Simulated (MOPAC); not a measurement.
A run for MOPAC: PM3 on H2O (SMILES O), a point of a bond scan (R = 2.214 Å).

```
PM3 1SCF PRECISE CHARGE=0 THREADS=1
H2O

O     -0.00055017 1     0.11688585 1     0.00000000 1
H     -1.75373957 1    -1.23558331 1     0.00000000 1
H      1.76529309 1    -1.21901963 1     0.00000000 1
```

It printed:

```
*******************************************************************************
 **                                                                           **
 **                              MOPAC v23.2.5                                **
 **                                                                           **
 *******************************************************************************
 ** MOPAC's Digital Object Identifier: https://doi.org/10.5281/zenodo.6511958 **
 **                                                                           **
 ** Please cite the open-source release paper for use of this MOPAC version:  **
 ** J. E. Moussa and J. J. P. Stewart (2026)                                  **
 ** MOPAC: An open-source semiempirical molecular orbital program             **
 ** J. Open Source Softw., 11(119), 8025, https://doi.org/10.21105/joss.08025 **
 *******************************************************************************

                              PM3 CALCULATION RESULTS

 *******************************************************************************
 *  PM3        - The PM3 Hamiltonian to be used
 *
 *
 *
 *                 CHARGE ON SYSTEM = 0
 *
 *
 *
 *  PRECISE    - TIGHTER CRITERIA TO BE USED
 *  1SCF       - DO 1 SCF AND THEN STOP
 *  THREADS=1  - MULTI-THREADING NOT USED
 *  T=         - A TIME OF 172800.0 SECONDS REQUESTED
 *  DUMP=N     - RESTART FILE WRITTEN EVERY 7200.0 SECONDS REQUESTED
 *******************************************************************************
PM3 1SCF PRECISE CHARGE=0 THREADS=1
 H2O

   ATOM   CHEMICAL          X               Y               Z
  NUMBER   SYMBOL      (ANGSTROMS)     (ANGSTROMS)     (ANGSTROMS)

     1       O         -0.00055017  *   0.11688585  *   0.00000000  *
     2       H         -1.75373957  *  -1.23558331  *   0.00000000  *
     3       H          1.76529309  *  -1.21901963  *   0.00000000  *



          CARTESIAN COORDINATES

    NO.       ATOM           X           Y           Z

     1         O         -0.0006      0.1169      0.0000
     2         H         -1.7537     -1.2356      0.0000
     3         H          1.7653     -1.2190      0.0000

  H: (PM3): J. J. P. STEWART, J. COMP. CHEM. 10, 209 (1989).
  O: (PM3): J. J. P. STEWART, J. COMP. CHEM. 10, 209 (1989).

           Empirical Formula: H2 O  =     3 atoms



      MOLECULAR POINT GROUP   :   C2v


      RHF CALCULATION, NO. OF DOUBLY OCCUPIED LEVELS = 4


 -------------------------------------------------------------------------------
 PM3 1SCF PRECISE CHARGE=0 THREADS=1
 H2O



     1SCF WAS SPECIFIED, SO BFGS WAS NOT USED
     SCF FIELD WAS ACHIEVED


                              PM3 CALCULATION
                                                       MOPAC v23.2.5 Linux




          FINAL HEAT OF FORMATION =        261.69872 KCAL/MOL =    1094.94746 KJ/MOL


          COSMO AREA              =         63.03 SQUARE ANGSTROMS
          COSMO VOLUME            =         39.16 CUBIC ANGSTROMS

          IONIZATION POTENTIAL    =         10.131899 EV
          HOMO LUMO ENERGIES (EV) =        -10.132 -2.330
          NO. OF FILLED LEVELS    =          4
          MOLECULAR WEIGHT        =         18.0152         POINT GROUP:  C2v

          MOLECULAR DIMENSIONS (Angstroms)

            Atom       Atom       Distance
            H     3    H     2     3.51907
            O     1    H     3     1.34420
            O     1    H     2     0.00000


          SCF CALCULATIONS        =          1





   ATOM   CHEMICAL          X               Y               Z
  NUMBER   SYMBOL      (ANGSTROMS)     (ANGSTROMS)     (ANGSTROMS)

     1       O         -0.00055017  *   0.11688585  *   0.00000000  *
     2       H         -1.75373957  *  -1.23558331  *   0.00000000  *
     3       H          1.76529309  *  -1.21901963  *   0.00000000  *

                             CARTESIAN COORDINATES

   1    O       -0.000550170     0.116885850     0.000000000
   2    H       -1.753739570    -1.235583310     0.000000000
   3    H        1.765293090    -1.219019630     0.000000000


           Empirical Formula: H2 O  =     3 atoms



      MOLECULAR POINT GROUP   :   C2v


                  EIGENVALUES
 -28.66063 -11.36583 -10.63833 -10.13190  -2.33026  -2.17031


              NET ATOMIC CHARGES AND DIPOLE CONTRIBUTIONS

  ATOM NO.   TYPE          CHARGE      No. of ELECS.   s-Pop       p-Pop
    1          O          -0.324981        6.3250     1.99341     4.33157
    2          H           0.162491        0.8375     0.83751
    3          H           0.162491        0.8375     0.83751
 DIPOLE           X         Y         Z       TOTAL
 POINT-CHG.     0.010    -2.098     0.000     2.098
 HYBRID         0.001    -0.162    -0.000     0.162
 SUM            0.011    -2.260    -0.000     2.260


          ATOMIC ORBITAL ELECTRON POPULATIONS

     Atom    s        px        py        pz
    1  O   1.99341   1.25333   1.07825   2.00000
    2  H   0.83751
    3  H   0.83751

 **********************
 *                    *
 * JOB ENDED NORMALLY *
 *                    *
 **********************




 == MOPAC DONE ==
```

The run finished.

Cost: about 0.03 core-seconds (a rough figure).
